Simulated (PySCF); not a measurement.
# BH3F− (SMILES [H][B-]([H])([H])F) at PBE0/STO-6G

What is the energy change on altering one bond length of BH3F− at PBE0/STO-6G? 

Program for the calculation: PySCF 2.14.0.

8 further runs of the same task are left out: 8 set aside as unsound or not needed.

## Step 1: The molecule

The species is BH3F− (5 atoms), meant as a singlet with charge -1. SMILES: `[H][B-]([H])([H])F`. The shape is that of a GFN2-xTB optimisation.

Bond lengths: B1–F2 1.447 Å, B1–H3 1.227 Å, B1–H4 1.228 Å, B1–H5 1.226 Å. Angles: F2–B1–H3 108.4°, F2–B1–H4 108.4°, F2–B1–H5 108.4°, H3–B1–H4 110.5°, H3–B1–H5 110.6°, H4–B1–H5 110.5°.

## Step 2: A single-point energy at PBE0/STO-6G

calc.py reads:

```python
from pyscf import gto, dft

mol = gto.Mole()
mol.atom = [
    ('B', (-0.000350, 0.000360, -0.057130)),
    ('F', (0.012500, -0.020940, 1.389230)),
    ('H', (1.160070, 0.011720, -0.454270)),
    ('H', (-0.590550, 1.012650, -0.424140)),
    ('H', (-0.581670, -1.003790, -0.453700)),
]
mol.max_memory = 1860
mol.charge = -1
mol.verbose = 4
mol.spin = 0
mol.basis = 'sto-6g'
mol.build()

mf = dft.RKS(mol)
mf.xc = 'pbe0'
mf.conv_tol = 1e-10
mf.grids.level = 5
mf.kernel()
if not mf.converged:
    mf = mf.newton().run(mf.mo_coeff, mf.mo_occ)

e_tot = mf.e_tot
print('E = %.10f Eh' % e_tot)
```

Command:

```
$ OMP_NUM_THREADS=1 python calc.py
```

The log of the run:

```text
PySCF version 2.14.0

[INPUT] num. atoms = 5
[INPUT] num. electrons = 18
[INPUT] charge = -1
[INPUT] spin (= nelec alpha-beta = 2S) = 0
[INPUT] symmetry False subgroup None
[INPUT] Mole.unit = angstrom
[INPUT] Symbol           X                Y                Z      unit          X                Y                Z       unit  Magmom
[INPUT]  1 B     -0.000350000000   0.000360000000  -0.057130000000 AA   -0.000661404144   0.000680301405  -0.107960053496 Bohr   0.0
[INPUT]  2 F      0.012500000000  -0.020940000000   1.389230000000 AA    0.023621576557  -0.039570865048   2.625264224030 Bohr   0.0
[INPUT]  3 H      1.160070000000   0.011720000000  -0.454270000000 AA    2.192214585324   0.022147590180  -0.858445886606 Bohr   0.0
[INPUT]  4 H     -0.590550000000   1.012650000000  -0.424140000000 AA   -1.115977762862   1.913631160041  -0.801508438473 Bohr   0.0
[INPUT]  5 H     -0.581670000000  -1.003790000000  -0.453700000000 AA   -1.099196994876  -1.896888186577  -0.857368742715 Bohr   0.0

nuclear repulsion = 30.2969866489304
number of shells = 9
number of NR pGTOs = 78
number of NR cGTOs = 13
basis = sto-6g
ecp = {}

******** <class 'pyscf.dft.rks.RKS'> ********
method = RKS
initial guess = minao
damping factor = 0
level_shift factor = 0
DIIS = <class 'pyscf.scf.diis.CDIIS'>
diis_start_cycle = 1
diis_space = 8
diis_damp = 0
SCF conv_tol = 1e-10
SCF conv_tol_grad = None
SCF max_cycles = 50
direct_scf = True
direct_scf_tol = 1e-13
XC library pyscf.dft.libxc version 7.0.0
    S. Lehtola, C. Steigemann, M. J.T. Oliveira, and M. A.L. Marques.,  SoftwareX 7, 1–5 (2018)
XC functionals = pbe0
radial grids:
    Treutler-Ahlrichs [JCP 102, 346 (1995); DOI:10.1063/1.469408] (M4) radial grids

becke partition: Becke, JCP 88, 2547 (1988); DOI:10.1063/1.454033
pruning grids: <function nwchem_prune>
grids dens level: 5
symmetrized grids: False
atomic radii adjust function: <function treutler_atomic_radii_adjust>
small_rho_cutoff = 0
Set gradient conv threshold to 1e-05
Initial guess from minao.
tot grids = 157656
init E= -125.61431423621
  HOMO = -0.307995565484718  LUMO = 0.24324670606145  gap/eV = 15.00007
cycle= 1 E= -125.684369094534  delta_E= -0.0701  |g|= 0.291  |ddm|= 2.23
  HOMO = 0.272557139825681  LUMO = 0.770558705271553  gap/eV = 13.55131
cycle= 2 E= -125.706702504639  delta_E= -0.0223  |g|= 0.21  |ddm|= 0.853
  HOMO = 0.166311033863484  LUMO = 0.74891389486601  gap/eV = 15.85343
cycle= 3 E= -125.722623357487  delta_E= -0.0159  |g|= 0.018  |ddm|= 0.34
  HOMO = 0.163275775376612  LUMO = 0.741779901244779  gap/eV = 15.74190
cycle= 4 E= -125.722737263764  delta_E= -0.000114  |g|= 0.00442  |ddm|= 0.0327
  HOMO = 0.163476479947629  LUMO = 0.743212094206279  gap/eV = 15.77541
cycle= 5 E= -125.722744205678  delta_E= -6.94e-06  |g|= 6.13e-05  |ddm|= 0.00639
  HOMO = 0.163521877917454  LUMO = 0.743223651570433  gap/eV = 15.77449
cycle= 6 E= -125.72274420806  delta_E= -2.38e-09  |g|= 3.31e-06  |ddm|= 0.000163
  HOMO = 0.163521370175335  LUMO = 0.743223139644746  gap/eV = 15.77449
cycle= 7 E= -125.722744208066  delta_E= -6.76e-12  |g|= 2.39e-07  |ddm|= 8.95e-06
  HOMO = 0.163521169448951  LUMO = 0.743223057072581  gap/eV = 15.77449
Extra cycle  E= -125.722744208066  delta_E=    0  |g|= 9.06e-08  |ddm|= 6.2e-07
converged SCF energy = -125.722744208066
E = -125.7227442081 Eh
```

It took 3.6 s on 1 thread of Arm Neoverse N1, shared host; peak memory 0.17 GiB.

## Step 3: The distorted shape, same level

input.py reads:

```python
from pyscf import gto, dft

molecule = gto.M(
    atom='''
B     -0.002920     0.004620    -0.346413
F      0.012500    -0.020940     1.389230
H      1.157500     0.015980    -0.743553
H     -0.593120     1.016910    -0.713423
H     -0.584240    -0.999530    -0.742983
''',
    max_memory=1860,
    basis='sto-6g',
    verbose=3,
    charge=-1,
)

mf = dft.RKS(molecule, xc='pbe0')
mf.grids.level = 5
mf.conv_tol = 1e-10
mf.kernel()
if not mf.converged:
    mf = mf.newton().run(mf.mo_coeff, mf.mo_occ)

e_tot = mf.e_tot
print('E = %.10f Eh' % e_tot)
```

Command:

```
$ OMP_NUM_THREADS=1 python input.py
```

The log of the run:

```text
converged SCF energy = -125.683939802503
E = -125.6839398025 Eh
```

It took 3.9 s on 1 thread of Arm Neoverse N1, shared host; peak memory 0.17 GiB.

## Step 4: Outcome

At PBE0/STO-6G:

```
                                                              quantity          value
                                             first shape: total energy  -125.72274 Eh
                                              first shape: HOMO energy        4.45 eV
                                              first shape: LUMO energy       20.22 eV
    first shape: HOMO–LUMO gap (to an unbound level, set by the basis)       15.77 eV
                                         distorted shape: total energy  -125.68394 Eh
                                          distorted shape: HOMO energy        4.78 eV
                                          distorted shape: LUMO energy       15.86 eV
distorted shape: HOMO–LUMO gap (to an unbound level, set by the basis)       11.07 eV
     energy change with the B1–F2 bond stretched from 1.447 to 1.736 Å       1.056 eV
```

With the B1–F2 bond stretched from 1.447 to 1.736 Å the energy rises by 1.06 eV (102 kJ/mol). The first shape isn't relaxed at this level, so the change isn't measured from a minimum. The minimal basis adds a large error of its own. The HOMO (first shape) lies at positive energy, 4.45 eV; only total energies tell whether the electron is bound. Mulliken charges (distorted shape) run from -0.32 on F2 to -0.13 on B1. The HOMO (distorted shape) lies at positive energy, 4.78 eV; only total energies tell whether the electron is bound.
